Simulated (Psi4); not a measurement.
# TPSS/def2-TZVPPD run of SiO (SMILES O=[Si])

Aim: the vertical singlet–triplet gap of SiO at TPSS/def2-TZVPPD, from 2 runs. 

The calculation is run with Psi4 1.11.

1 further run of the same task is left out (it didn't finish).

**What is known from experiment.**

The adiabatic ionisation energy of gaseous SiO is estimated as $11.59 \pm 0.01$ eV from 1+1 REMPI of a laser-ablated plume in a Paul trap, allowing for a lowering of the threshold by the trap field of at most about 17 meV [1]. An earlier photoelectron value, quoted in the same work, is $11.61 \pm 0.01$ eV [1]. The two agree within their uncertainties, though the photoelectron value is reported to disagree with an earlier fit to a Rydberg series [1].

The $A\,^1\Pi \leftarrow X\,^1\Sigma^+$ absorption of SiO in solid neon is a vibrational progression that starts at about 235 nm at 6 K [2] and extends to shorter wavelengths. A very weak progression from laser-vaporised $\mathrm{Mg_2SiO_4}$, also in neon, originates at 234 nm at 6.3 K [3]. In the gas, REMPI places the (5,0) band at 213.977 nm and the (6,0) band at 210.47 nm [1]. These are origins and single vibronic bands, not vertical excitation energies.

The Si–O stretching fundamental in solid neon lies at 1228 $\mathrm{cm^{-1}}$ at 6.3 K [3]; a second study, at 6.5 K, finds 1228.5 $\mathrm{cm^{-1}}$ in one experiment and 1228.0 $\mathrm{cm^{-1}}$ in the others [4]. Anharmonicity puts the harmonic wavenumber of the free molecule roughly 12 $\mathrm{cm^{-1}}$ above its fundamental.

Sources

[1] "IP determination and 1+1 REMPI spectrum of SiO at 210-220 nm with implications for SiO$^{+}$ ion trap loading" (2017, arXiv:1710.08905)
[2] "Formation of silicon oxide grains at low temperature" (2013, arXiv:1312.5517)
[3] "Cold condensation of dust in the ISM" (2015, arXiv:1502.00388)
[4] "Separate silicate and carbonaceous solids formed from mixed atomic and molecular species diffusing in neon ice" (2020, arXiv:2002.10728)

The runs below aren't set against these values.

## Step 1: The molecule

SiO has 2 atoms, charge 0, and is taken as a singlet. As SMILES, `O=[Si]`. The coordinates come from a PBE0-D4/def2-TZVP relaxation.

Bond lengths: O1–Si2 1.509 Å.

## Step 2: A single-point energy at TPSS/def2-TZVPPD

job.py reads:

```python
import psi4

psi4.set_memory(1600000000)
psi4.set_num_threads(1)
psi4.set_output_file('run.log', False)

m = psi4.geometry("""
O     -0.640700     0.231500    -0.324000
Si     0.640700    -0.231500     0.324000
symmetry c1
no_reorient
no_com
""")

psi4.set_options({
    'puream': True,
    'e_convergence': 1e-09,
    'd_convergence': 1e-08,
    'scf_type': 'pk',
    'dft_radial_points': 99,
    'dft_spherical_points': 590,
})

E, wfn = psi4.energy('tpss/def2-TZVPPD', molecule=m, return_wfn=True)
print('E =', round(E, 9))
```

Launch:

```sh
python job.py
```

run.log, cut to the lines that bear on the results:

```text
[...]
  Running in c1 symmetry.
[...]
  Nuclear repulsion =   39.283332351226669
[...]
  Multiplicity = 1
[...]
  Nalpha       = 11
  Nbeta        = 11
[...]
    Number of basis functions: 88
[...]
   @RKS iter   1:  -364.41234626735439   -1.28948e-01   1.12493e-02 ADIIS/DIIS
[...]
   @RKS iter  11:  -364.79281558079293   -1.53477e-12   4.18832e-09 DIIS
[...]
    Orbital Energies [Eh]
    ---------------------
    Doubly Occupied:
       1A    -65.705223     2A    -18.876950     3A     -5.141170
       4A     -3.517724     5A     -3.517724     6A     -3.510092
       7A     -0.883280     8A     -0.398875     9A     -0.301061
      10A     -0.301061    11A     -0.278789
[...]
  @RKS Final Energy:  -364.79281558079293
   => Energetics <=
    Nuclear Repulsion Energy =             39.2833323512266688
    One-Electron Energy =                -583.1820804117319312
    Two-Electron Energy =                 208.5924676119053061
    DFT Exchange-Correlation Energy =     -29.4865351321930262
    Empirical Dispersion Energy =           0.0000000000000000
    VV10 Nonlocal Energy =                  0.0000000000000000
    Total Energy =                       -364.7928155807929329
[...]
 Multipole Moments:
 ------------------------------------------------------------------------------------
     Multipole            Electronic (a.u.)      Nuclear  (a.u.)        Total (a.u.)
 ------------------------------------------------------------------------------------
 L = 1.  Multiply by 2.5417464519 to convert [e a0] to [Debye]
 Dipole X            :         -6.3101900            7.2644852            0.9542952
 Dipole Y            :          2.2800203           -2.6248296           -0.3448093
 Dipole Z            :         -3.1910436            3.6736276            0.4825840
 Magnitude           :                                                    1.1235925
[...]
```

The script printed:

```text
E = -364.792815581
```

Run time: 14 s. Hardware: 1 thread of AMD EPYC 7R43 (Zen 3), shared host; peak memory 0.96 GiB.

## Step 3: The triplet at the same level

calc.in reads:

```
memory 1600 mb

molecule m {
  0 3
  O
  Si 1 1.508728
  symmetry c1
}

set basis def2-TZVPPD
set reference uks
set puream true
set e_convergence 1e-09
set d_convergence 1e-08
set scf_type pk
set dft_radial_points 99
set dft_spherical_points 590
set maxiter 200

e_tot, wfn = energy('tpss', return_wfn=True)
oeprop(wfn, 'WIBERG_LOWDIN_INDICES', 'LOWDIN_CHARGES', 'QUADRUPOLE', title='TPSS')
```

Launch:

```sh
psi4 -n 1 calc.in calc.out
```

calc.out, cut to the lines that bear on the results:

```text
[...]
  Running in c1 symmetry.
[...]
  Nuclear repulsion =   39.283321841339195
[...]
  Multiplicity = 3
[...]
  Nalpha       = 12
  Nbeta        = 10
[...]
    Number of basis functions: 88
[...]
   @UKS iter   1:  -364.25966615385022    2.37325e-02   1.12087e-02 ADIIS/DIIS
[...]
   @UKS iter  14:  -364.65179305003829   -6.25278e-13   9.64197e-10 DIIS
[...]
   @S^2 Observed:                2.006626004E+00
[...]
  @UKS Final Energy:  -364.65179305003829
   => Energetics <=
    Nuclear Repulsion Energy =             39.2833218413391947
    One-Electron Energy =                -582.4537047373771657
    Two-Electron Energy =                 208.0127433345021473
    DFT Exchange-Correlation Energy =     -29.4941534885025085
    Empirical Dispersion Energy =           0.0000000000000000
    VV10 Nonlocal Energy =                  0.0000000000000000
    Total Energy =                       -364.6517930500382931
[...]
 Multipole Moments:
 ------------------------------------------------------------------------------------
     Multipole            Electronic (a.u.)      Nuclear  (a.u.)        Total (a.u.)
 ------------------------------------------------------------------------------------
 L = 1.  Multiply by 2.5417464519 to convert [e a0] to [Debye]
 Dipole X            :          0.0000000            0.0000000            0.0000000
 Dipole Y            :          0.0000000            0.0000000            0.0000000
 Dipole Z            :          0.9077606            0.0073522            0.9151128
 Magnitude           :                                                    0.9151128
 L = 2.  Multiply by 1.3450342976 to convert [e a0^2] to [Debye ang]
 Quadrupole XX       :        -12.0693846            0.0000000          -12.0693846
 Quadrupole XY       :          0.7619207            0.0000000            0.7619207
[...]
```

Wall time 28 s (1 thread of AMD EPYC 7R43 (Zen 3), shared host); peak memory 0.97 GiB.

## Step 4: What came out

At TPSS/def2-TZVPPD:

| quantity | value |
| --- | --- |
| singlet: total energy | -364.79282 Eh |
| singlet: dipole moment | 2.86 D |
| singlet: HOMO energy | -7.59 eV |
| singlet: LUMO energy | -2.79 eV |
| singlet: HOMO–LUMO gap | 4.79 eV |
| triplet: total energy | -364.65179 Eh |
| triplet: dipole moment | 2.33 D |
| triplet: HOMO energy (highest over α and β) | -4.02 eV |
| triplet: ⟨S²⟩ | 2.007 |
| vertical energy of the triplet above the singlet | 3.837 eV |

What this shows: At this shape the triplet lies 3.84 eV (370 kJ/mol) above the singlet.
